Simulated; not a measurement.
# AlH3F (doublet): B3LYP, CAM-B3LYP, wB97M-V over a scan of the distance Al1–H4 along a hydrogen transfer, cc-pVDZ, part 2 of 3

Gaussian basis; cc-pVDZ, all electrons in the functionals. Earlier steps stand in the parts before.

### Step 15. CAM-B3LYP, 1.723 Å

The input, in.yaml:

```yaml
crystal:
  periodic: [false, false, false]
  atoms:
    - {symbol: Al, position_ang: [-1.090687, 0.000000, 0.000000]}
    - {symbol: H, position_ang: [-1.883611, 1.373384, 0.000000]}
    - {symbol: H, position_ang: [-1.883611, -1.373384, 0.000000]}
    - {symbol: H, position_ang: [0.632313, 0.000000, 0.000000]}
    - {symbol: F, position_ang: [1.715313, 0.000000, 0.000000]}
basis:
  gaussian: {orbitals: cc-pVDZ}
magnetization: {spin_polarized: true, initial_magnetization: 1}
hamiltonian: {xc: {name: CAM-B3LYP}}
```

Run with:

```
$ dft run in.yaml --threads 1 --pin off --events-out ev --progress --plain --max-ram 2393MiB
```

Standard output (excerpt; [...] marks lines left out):

```text
Functional definition: CAM-B3LYP
  name "CAM-B3LYP"
  cite "Yanai, Tew & Handy, Chem. Phys. Lett. 393, 51 (2004) doi:10.1016/j.cplett.2004.06.011"
  cite "Iikura, Tsuneda, Yanai & Hirao, J. Chem. Phys. 115, 3540 (2001) doi:10.1063/1.1383587"
  cite "Becke, Phys. Rev. A 38, 3098 (1988) doi:10.1103/PhysRevA.38.3098"
  cite "Lee, Yang & Parr, Phys. Rev. B 37, 785 (1988) doi:10.1103/PhysRevB.37.785"
[...]
437 factors; integrals over basis functions are off by at most 1.9e-3 eV
168 factors; integrals over basis functions are off by at most 1.3e-5 eV
[...]
mean field -9359.30788380 eV, -343.9482207629 hartree, gradient 2.8e-5 eV, S^2 0.754291; 0 other end points of the search recorded, 0 dependent functions left out
reference -9359.30799209 eV, -343.9482247423 hartree; 13, 12 occupied and 34, 35 virtual orbitals, 437 factors
Total energy: -9359.30799209 eV, -343.9482247423 hartree
```

Run time: 1.8 s. Hardware: 1 thread of Arm Neoverse V1, shared host.

From the report: ⟨S²⟩ of the determinant 0.754 (pure doublet: 0.75).

From 1.586 Å: -41.7 kJ/mol.

### Step 16. CAM-B3LYP, 1.769 Å

The input, in.yaml:

```yaml
crystal:
  periodic: [false, false, false]
  atoms:
    - {symbol: Al, position_ang: [-1.091633, 0.000000, 0.000000]}
    - {symbol: H, position_ang: [-1.884557, 1.373384, 0.000000]}
    - {symbol: H, position_ang: [-1.884557, -1.373384, 0.000000]}
    - {symbol: H, position_ang: [0.677367, 0.000000, 0.000000]}
    - {symbol: F, position_ang: [1.714367, 0.000000, 0.000000]}
basis:
  gaussian: {orbitals: cc-pVDZ}
magnetization: {spin_polarized: true, initial_magnetization: 1}
hamiltonian: {xc: {name: CAM-B3LYP}}
```

Launched as before.

Standard output (excerpt; [...] marks lines left out):

```text
Functional definition: CAM-B3LYP
  name "CAM-B3LYP"
  cite "Yanai, Tew & Handy, Chem. Phys. Lett. 393, 51 (2004) doi:10.1016/j.cplett.2004.06.011"
  cite "Iikura, Tsuneda, Yanai & Hirao, J. Chem. Phys. 115, 3540 (2001) doi:10.1063/1.1383587"
  cite "Becke, Phys. Rev. A 38, 3098 (1988) doi:10.1103/PhysRevA.38.3098"
  cite "Lee, Yang & Parr, Phys. Rev. B 37, 785 (1988) doi:10.1103/PhysRevB.37.785"
[...]
437 factors; integrals over basis functions are off by at most 1.9e-3 eV
168 factors; integrals over basis functions are off by at most 1.3e-5 eV
[...]
mean field -9359.43040336 eV, -343.9527232737 hartree, gradient 2.2e-5 eV, S^2 0.753728; 0 other end points of the search recorded, 0 dependent functions left out
reference -9359.43051218 eV, -343.9527272728 hartree; 13, 12 occupied and 34, 35 virtual orbitals, 437 factors
Total energy: -9359.43051218 eV, -343.9527272728 hartree
```

Run time: 1.8 s. Hardware: 1 thread of Arm Neoverse V1, shared host.

From the report: ⟨S²⟩ of the determinant 0.754 (pure doublet: 0.75).

From 1.586 Å: -53.5 kJ/mol.

### Step 17. CAM-B3LYP, 1.815 Å

The input, in.yaml:

```yaml
crystal:
  periodic: [false, false, false]
  atoms:
    - {symbol: Al, position_ang: [-1.092579, 0.000000, 0.000000]}
    - {symbol: H, position_ang: [-1.885503, 1.373384, 0.000000]}
    - {symbol: H, position_ang: [-1.885503, -1.373384, 0.000000]}
    - {symbol: H, position_ang: [0.722421, 0.000000, 0.000000]}
    - {symbol: F, position_ang: [1.713421, 0.000000, 0.000000]}
basis:
  gaussian: {orbitals: cc-pVDZ}
magnetization: {spin_polarized: true, initial_magnetization: 1}
hamiltonian: {xc: {name: CAM-B3LYP}}
```

The command is unchanged.

Standard output (excerpt; [...] marks lines left out):

```text
Functional definition: CAM-B3LYP
  name "CAM-B3LYP"
  cite "Yanai, Tew & Handy, Chem. Phys. Lett. 393, 51 (2004) doi:10.1016/j.cplett.2004.06.011"
  cite "Iikura, Tsuneda, Yanai & Hirao, J. Chem. Phys. 115, 3540 (2001) doi:10.1063/1.1383587"
  cite "Becke, Phys. Rev. A 38, 3098 (1988) doi:10.1103/PhysRevA.38.3098"
  cite "Lee, Yang & Parr, Phys. Rev. B 37, 785 (1988) doi:10.1103/PhysRevB.37.785"
[...]
437 factors; integrals over basis functions are off by at most 1.8e-3 eV
168 factors; integrals over basis functions are off by at most 1.3e-5 eV
[...]
mean field -9359.52117121 eV, -343.9560589307 hartree, gradient 7.2e-5 eV, S^2 0.753268; 0 other end points of the search recorded, 0 dependent functions left out
reference -9359.52128051 eV, -343.9560629474 hartree; 13, 12 occupied and 34, 35 virtual orbitals, 437 factors
Total energy: -9359.52128051 eV, -343.9560629474 hartree
```

It took 1.8 s on 1 thread of Arm Neoverse V1, shared host.

From the report: ⟨S²⟩ of the determinant 0.753 (pure doublet: 0.75).

From 1.586 Å: -62.3 kJ/mol.

### Step 18. CAM-B3LYP, 1.860 Å

The input, in.yaml:

```yaml
crystal:
  periodic: [false, false, false]
  atoms:
    - {symbol: Al, position_ang: [-1.093505, 0.000000, 0.000000]}
    - {symbol: H, position_ang: [-1.886428, 1.373384, 0.000000]}
    - {symbol: H, position_ang: [-1.886428, -1.373384, 0.000000]}
    - {symbol: H, position_ang: [0.766495, 0.000000, 0.000000]}
    - {symbol: F, position_ang: [1.712495, 0.000000, 0.000000]}
basis:
  gaussian: {orbitals: cc-pVDZ}
magnetization: {spin_polarized: true, initial_magnetization: 1}
hamiltonian: {xc: {name: CAM-B3LYP}}
```

Same command.

Standard output (excerpt; [...] marks lines left out):

```text
Functional definition: CAM-B3LYP
  name "CAM-B3LYP"
  cite "Yanai, Tew & Handy, Chem. Phys. Lett. 393, 51 (2004) doi:10.1016/j.cplett.2004.06.011"
  cite "Iikura, Tsuneda, Yanai & Hirao, J. Chem. Phys. 115, 3540 (2001) doi:10.1063/1.1383587"
  cite "Becke, Phys. Rev. A 38, 3098 (1988) doi:10.1103/PhysRevA.38.3098"
  cite "Lee, Yang & Parr, Phys. Rev. B 37, 785 (1988) doi:10.1103/PhysRevB.37.785"
[...]
437 factors; integrals over basis functions are off by at most 1.6e-3 eV
168 factors; integrals over basis functions are off by at most 1.3e-5 eV
[...]
mean field -9359.55694879 eV, -343.9573737326 hartree, gradient 6.0e-5 eV, S^2 0.752937; 0 other end points of the search recorded, 0 dependent functions left out
reference -9359.55705849 eV, -343.9573777638 hartree; 13, 12 occupied and 34, 35 virtual orbitals, 437 factors
Total energy: -9359.55705849 eV, -343.9573777638 hartree
```

Run time: 2 s. Hardware: 1 thread of Arm Neoverse V1, shared host.

From the report: ⟨S²⟩ of the determinant 0.753 (pure doublet: 0.75).

From 1.586 Å: -65.7 kJ/mol.

### Step 19. CAM-B3LYP, 1.906 Å

The input, in.yaml:

```yaml
crystal:
  periodic: [false, false, false]
  atoms:
    - {symbol: Al, position_ang: [-1.094451, 0.000000, 0.000000]}
    - {symbol: H, position_ang: [-1.887375, 1.373384, 0.000000]}
    - {symbol: H, position_ang: [-1.887375, -1.373384, 0.000000]}
    - {symbol: H, position_ang: [0.811549, 0.000000, 0.000000]}
    - {symbol: F, position_ang: [1.711549, 0.000000, 0.000000]}
basis:
  gaussian: {orbitals: cc-pVDZ}
magnetization: {spin_polarized: true, initial_magnetization: 1}
hamiltonian: {xc: {name: CAM-B3LYP}}
```

The command is unchanged.

Standard output (excerpt; [...] marks lines left out):

```text
Functional definition: CAM-B3LYP
  name "CAM-B3LYP"
  cite "Yanai, Tew & Handy, Chem. Phys. Lett. 393, 51 (2004) doi:10.1016/j.cplett.2004.06.011"
  cite "Iikura, Tsuneda, Yanai & Hirao, J. Chem. Phys. 115, 3540 (2001) doi:10.1063/1.1383587"
  cite "Becke, Phys. Rev. A 38, 3098 (1988) doi:10.1103/PhysRevA.38.3098"
  cite "Lee, Yang & Parr, Phys. Rev. B 37, 785 (1988) doi:10.1103/PhysRevB.37.785"
[...]
437 factors; integrals over basis functions are off by at most 1.3e-3 eV
168 factors; integrals over basis functions are off by at most 1.3e-5 eV
[...]
mean field -9359.50721571 eV, -343.9555460754 hartree, gradient 6.4e-5 eV, S^2 0.752708; 0 other end points of the search recorded, 0 dependent functions left out
reference -9359.50732572 eV, -343.9555501184 hartree; 13, 12 occupied and 34, 35 virtual orbitals, 437 factors
Total energy: -9359.50732572 eV, -343.9555501184 hartree
```

Wall time 1.9 s (1 thread of Arm Neoverse V1, shared host).

From the report: ⟨S²⟩ of the determinant 0.753 (pure doublet: 0.75).

From 1.586 Å: -60.9 kJ/mol.

### Step 20. wB97M-V, 1.475 Å

The input, in.yaml:

```yaml
crystal:
  periodic: [false, false, false]
  atoms:
    - {symbol: Al, position_ang: [-1.085586, 0.000000, 0.000000]}
    - {symbol: H, position_ang: [-1.878510, 1.373384, 0.000000]}
    - {symbol: H, position_ang: [-1.878510, -1.373384, 0.000000]}
    - {symbol: H, position_ang: [0.389414, 0.000000, 0.000000]}
    - {symbol: F, position_ang: [1.720414, 0.000000, 0.000000]}
basis:
  gaussian: {orbitals: cc-pVDZ}
magnetization: {spin_polarized: true, initial_magnetization: 1}
hamiltonian: {xc: {name: wB97M-V}}
output: {forces: true, orbitals: {seedname: orbitals}}
```

Same command.

Standard output:

```text
Functional definition: wB97M-V
  name "wB97M-V"
  cite "Mardirossian & Head-Gordon, J. Chem. Phys. 144, 214110 (2016) doi:10.1063/1.4952647"
  cite "Becke, J. Chem. Phys. 107, 8554 (1997) doi:10.1063/1.475007"
  cite "Vydrov & Van Voorhis, J. Chem. Phys. 133, 244103 (2010) doi:10.1063/1.3521275"
  # Of w^i u^j: cxij and so on, Table III.
  parameter omega = 0.3/bohr
  parameter cx = 0.15
  parameter cx01 = 1.007
  parameter cx10 = 0.259
  parameter css00 = 0.443
  parameter css04 = -1.437
  parameter css10 = -4.535
  parameter css20 = -3.390
  parameter css43 = 4.278
  parameter cos00 = 1.000
  parameter cos10 = 1.358
  parameter cos20 = 2.924
  parameter cos21 = -8.812
  parameter cos60 = -1.390
  parameter cos61 = 9.142
  parameter b = 6.0
  parameter c = 0.01
  gx(w, u) = 1 - cx + cx01*u + cx10*w
  gss(w, u) = css00 + css04*u^4 + css10*w + css20*w^2 + css43*w^4*u^3
  gos(w, u) = cos00 + cos10*w + (cos20 + cos21*u)*w^2 + (cos60 + cos61*u)*w^6
  exchange = spin_sum(e_x_unif_sr(omega)*gx(b97_w, b97_u_x)) + cx*exact_x_sr(omega) + exact_x_lr(omega)
  correlation = spin_sum(e_c_pw_mod_same_spin*gss(b97_w, b97_u_same))
      + integral(e_c_pw_mod_opposite_spin*gos(b97_w_opposite, b97_u_opposite)) + vv10(b, c)
435 factors; integrals over basis functions are off by at most 1.1e-3 eV
148 factors; integrals over basis functions are off by at most 1.7e-5 eV
mean field evaluation 1: about -9354.9862 eV, gradient 2.3e1 eV
mean field evaluation 2: about -9354.0625 eV, gradient 3.3e1 eV
mean field evaluation 4: about -9357.4381 eV, gradient 9.5e-1 eV
mean field evaluation 8: about -9357.4779 eV, gradient 9.8e-2 eV
mean field evaluation 16: about -9357.4780 eV, gradient 4.5e-5 eV
mean field -9357.47802429 eV, -343.8809746663 hartree, gradient 4.5e-5 eV, S^2 0.754641; 0 other end points of the search recorded, 0 dependent functions left out
the calculation of the forces begins
reference -9357.47806980 eV, -343.8809763386 hartree; 13, 12 occupied and 34, 35 virtual orbitals, 435 factors
Total energy: -9357.47806980 eV, -343.8809763386 hartree
Atom 0 at    -1.085586     0.000000     0.000000 Å, force    -3.266142     0.000000     0.000000 eV/Å
Atom 1 at    -1.878510     1.373384     0.000000 Å, force     0.122865     0.040457    -0.000000 eV/Å
Atom 2 at    -1.878510    -1.373384     0.000000 Å, force     0.122865    -0.040457    -0.000000 eV/Å
Atom 3 at     0.389414     0.000000     0.000000 Å, force     3.964561     0.000000    -0.000000 eV/Å
Atom 4 at     1.720414     0.000000     0.000000 Å, force    -0.944148    -0.000000    -0.000000 eV/Å
Dipole moment:    -0.451940     0.000000     0.000000 e Å
```

Run time: 8.5 s. Hardware: 1 thread of Arm Neoverse V1, shared host.

From the report: ⟨S²⟩ of the determinant 0.755 (pure doublet: 0.75).

### Step 21. wB97M-V, 1.586 Å

The input, in.yaml:

```yaml
crystal:
  periodic: [false, false, false]
  atoms:
    - {symbol: Al, position_ang: [-1.087866, 0.000000, 0.000000]}
    - {symbol: H, position_ang: [-1.880790, 1.373384, 0.000000]}
    - {symbol: H, position_ang: [-1.880790, -1.373384, 0.000000]}
    - {symbol: H, position_ang: [0.497982, 0.000000, 0.000000]}
    - {symbol: F, position_ang: [1.718134, 0.000000, 0.000000]}
basis:
  gaussian: {orbitals: cc-pVDZ}
magnetization: {spin_polarized: true, initial_magnetization: 1}
hamiltonian: {xc: {name: wB97M-V}}
output: {orbitals: {seedname: orbitals}}
```

The command is unchanged.

Standard output (excerpt; [...] marks lines left out):

```text
Functional definition: wB97M-V
  name "wB97M-V"
  cite "Mardirossian & Head-Gordon, J. Chem. Phys. 144, 214110 (2016) doi:10.1063/1.4952647"
  cite "Becke, J. Chem. Phys. 107, 8554 (1997) doi:10.1063/1.475007"
  cite "Vydrov & Van Voorhis, J. Chem. Phys. 133, 244103 (2010) doi:10.1063/1.3521275"
  # Of w^i u^j: cxij and so on, Table III.
[...]
  gx(w, u) = 1 - cx + cx01*u + cx10*w
[...]
435 factors; integrals over basis functions are off by at most 1.4e-3 eV
148 factors; integrals over basis functions are off by at most 1.7e-5 eV
[...]
mean field -9357.87508415 eV, -343.8955663470 hartree, gradient 2.2e-5 eV, S^2 0.754419; 0 other end points of the search recorded, 0 dependent functions left out
reference -9357.87512953 eV, -343.8955680146 hartree; 13, 12 occupied and 34, 35 virtual orbitals, 435 factors
Total energy: -9357.87512953 eV, -343.8955680146 hartree
```

Run time: 6.5 s. Hardware: 1 thread of Arm Neoverse V1, shared host.

From the report: ⟨S²⟩ of the determinant 0.754 (pure doublet: 0.75).

### Step 22. wB97M-V, 1.632 Å

The input, in.yaml:

```yaml
crystal:
  periodic: [false, false, false]
  atoms:
    - {symbol: Al, position_ang: [-1.088815, 0.000000, 0.000000]}
    - {symbol: H, position_ang: [-1.881739, 1.373384, 0.000000]}
    - {symbol: H, position_ang: [-1.881739, -1.373384, 0.000000]}
    - {symbol: H, position_ang: [0.543185, 0.000000, 0.000000]}
    - {symbol: F, position_ang: [1.717185, 0.000000, 0.000000]}
basis:
  gaussian: {orbitals: cc-pVDZ}
magnetization: {spin_polarized: true, initial_magnetization: 1}
hamiltonian: {xc: {name: wB97M-V}}
output: {orbitals: {seedname: orbitals}}
```

The command is unchanged.

Standard output (excerpt; [...] marks lines left out):

```text
Functional definition: wB97M-V
  name "wB97M-V"
  cite "Mardirossian & Head-Gordon, J. Chem. Phys. 144, 214110 (2016) doi:10.1063/1.4952647"
  cite "Becke, J. Chem. Phys. 107, 8554 (1997) doi:10.1063/1.475007"
  cite "Vydrov & Van Voorhis, J. Chem. Phys. 133, 244103 (2010) doi:10.1063/1.3521275"
  # Of w^i u^j: cxij and so on, Table III.
[...]
  gx(w, u) = 1 - cx + cx01*u + cx10*w
[...]
435 factors; integrals over basis functions are off by at most 1.6e-3 eV
148 factors; integrals over basis functions are off by at most 1.7e-5 eV
[...]
mean field -9358.02871108 eV, -343.9012120325 hartree, gradient 7.7e-6 eV, S^2 0.753953; 0 other end points of the search recorded, 0 dependent functions left out
reference -9358.02875634 eV, -343.9012136959 hartree; 13, 12 occupied and 34, 35 virtual orbitals, 435 factors
Total energy: -9358.02875634 eV, -343.9012136959 hartree
```

It took 7 s on 1 thread of Arm Neoverse V1, shared host.

From the report: ⟨S²⟩ of the determinant 0.754 (pure doublet: 0.75).

From 1.586 Å: -14.8 kJ/mol.

### Step 23. wB97M-V, 1.677 Å

The input, in.yaml:

```yaml
crystal:
  periodic: [false, false, false]
  atoms:
    - {symbol: Al, position_ang: [-1.089741, 0.000000, 0.000000]}
    - {symbol: H, position_ang: [-1.882664, 1.373384, 0.000000]}
    - {symbol: H, position_ang: [-1.882664, -1.373384, 0.000000]}
    - {symbol: H, position_ang: [0.587259, 0.000000, 0.000000]}
    - {symbol: F, position_ang: [1.716259, 0.000000, 0.000000]}
basis:
  gaussian: {orbitals: cc-pVDZ}
magnetization: {spin_polarized: true, initial_magnetization: 1}
hamiltonian: {xc: {name: wB97M-V}}
output: {orbitals: {seedname: orbitals}}
```

Same command.

Standard output (excerpt; [...] marks lines left out):

```text
Functional definition: wB97M-V
  name "wB97M-V"
  cite "Mardirossian & Head-Gordon, J. Chem. Phys. 144, 214110 (2016) doi:10.1063/1.4952647"
  cite "Becke, J. Chem. Phys. 107, 8554 (1997) doi:10.1063/1.475007"
  cite "Vydrov & Van Voorhis, J. Chem. Phys. 133, 244103 (2010) doi:10.1063/1.3521275"
  # Of w^i u^j: cxij and so on, Table III.
[...]
  gx(w, u) = 1 - cx + cx01*u + cx10*w
[...]
436 factors; integrals over basis functions are off by at most 1.8e-3 eV
148 factors; integrals over basis functions are off by at most 1.7e-5 eV
[...]
mean field -9358.17598562 eV, -343.9066242720 hartree, gradient 3.5e-5 eV, S^2 0.753376; 0 other end points of the search recorded, 0 dependent functions left out
reference -9358.17603075 eV, -343.9066259307 hartree; 13, 12 occupied and 34, 35 virtual orbitals, 436 factors
Total energy: -9358.17603075 eV, -343.9066259307 hartree
```

Run time: 7 s. Hardware: 1 thread of Arm Neoverse V1, shared host.

From the report: ⟨S²⟩ of the determinant 0.753 (pure doublet: 0.75).

From 1.586 Å: -29.0 kJ/mol.

### Step 24. wB97M-V, 1.723 Å

The input, in.yaml:

```yaml
crystal:
  periodic: [false, false, false]
  atoms:
    - {symbol: Al, position_ang: [-1.090687, 0.000000, 0.000000]}
    - {symbol: H, position_ang: [-1.883611, 1.373384, 0.000000]}
    - {symbol: H, position_ang: [-1.883611, -1.373384, 0.000000]}
    - {symbol: H, position_ang: [0.632313, 0.000000, 0.000000]}
    - {symbol: F, position_ang: [1.715313, 0.000000, 0.000000]}
basis:
  gaussian: {orbitals: cc-pVDZ}
magnetization: {spin_polarized: true, initial_magnetization: 1}
hamiltonian: {xc: {name: wB97M-V}}
output: {orbitals: {seedname: orbitals}}
```

Same command.

Standard output (excerpt; [...] marks lines left out):

```text
Functional definition: wB97M-V
  name "wB97M-V"
  cite "Mardirossian & Head-Gordon, J. Chem. Phys. 144, 214110 (2016) doi:10.1063/1.4952647"
  cite "Becke, J. Chem. Phys. 107, 8554 (1997) doi:10.1063/1.475007"
  cite "Vydrov & Van Voorhis, J. Chem. Phys. 133, 244103 (2010) doi:10.1063/1.3521275"
  # Of w^i u^j: cxij and so on, Table III.
[...]
  gx(w, u) = 1 - cx + cx01*u + cx10*w
[...]
437 factors; integrals over basis functions are off by at most 1.9e-3 eV
148 factors; integrals over basis functions are off by at most 1.7e-5 eV
[...]
mean field -9358.32038737 eV, -343.9119309386 hartree, gradient 3.3e-5 eV, S^2 0.752775; 0 other end points of the search recorded, 0 dependent functions left out
reference -9358.32043237 eV, -343.9119325921 hartree; 13, 12 occupied and 34, 35 virtual orbitals, 437 factors
Total energy: -9358.32043237 eV, -343.9119325921 hartree
```

It took 7.5 s on 1 thread of Arm Neoverse V1, shared host.

From the report: ⟨S²⟩ of the determinant 0.753 (pure doublet: 0.75).

From 1.586 Å: -43.0 kJ/mol.

### Step 25. wB97M-V, 1.769 Å

The input, in.yaml:

```yaml
crystal:
  periodic: [false, false, false]
  atoms:
    - {symbol: Al, position_ang: [-1.091633, 0.000000, 0.000000]}
    - {symbol: H, position_ang: [-1.884557, 1.373384, 0.000000]}
    - {symbol: H, position_ang: [-1.884557, -1.373384, 0.000000]}
    - {symbol: H, position_ang: [0.677367, 0.000000, 0.000000]}
    - {symbol: F, position_ang: [1.714367, 0.000000, 0.000000]}
basis:
  gaussian: {orbitals: cc-pVDZ}
magnetization: {spin_polarized: true, initial_magnetization: 1}
hamiltonian: {xc: {name: wB97M-V}}
output: {orbitals: {seedname: orbitals}}
```

Launched as before.

Standard output (excerpt; [...] marks lines left out):

```text
Functional definition: wB97M-V
  name "wB97M-V"
  cite "Mardirossian & Head-Gordon, J. Chem. Phys. 144, 214110 (2016) doi:10.1063/1.4952647"
  cite "Becke, J. Chem. Phys. 107, 8554 (1997) doi:10.1063/1.475007"
  cite "Vydrov & Van Voorhis, J. Chem. Phys. 133, 244103 (2010) doi:10.1063/1.3521275"
  # Of w^i u^j: cxij and so on, Table III.
[...]
  gx(w, u) = 1 - cx + cx01*u + cx10*w
[...]
437 factors; integrals over basis functions are off by at most 1.9e-3 eV
148 factors; integrals over basis functions are off by at most 1.7e-5 eV
[...]
mean field -9358.44904553 eV, -343.9166590387 hartree, gradient 2.8e-5 eV, S^2 0.752256; 0 other end points of the search recorded, 0 dependent functions left out
reference -9358.44909039 eV, -343.9166606871 hartree; 13, 12 occupied and 34, 35 virtual orbitals, 437 factors
Total energy: -9358.44909039 eV, -343.9166606871 hartree
```

Run time: 7 s. Hardware: 1 thread of Arm Neoverse V1, shared host.

From the report: ⟨S²⟩ of the determinant 0.752 (pure doublet: 0.75).

From 1.586 Å: -55.4 kJ/mol.

(Continued in part 3 of 3.)
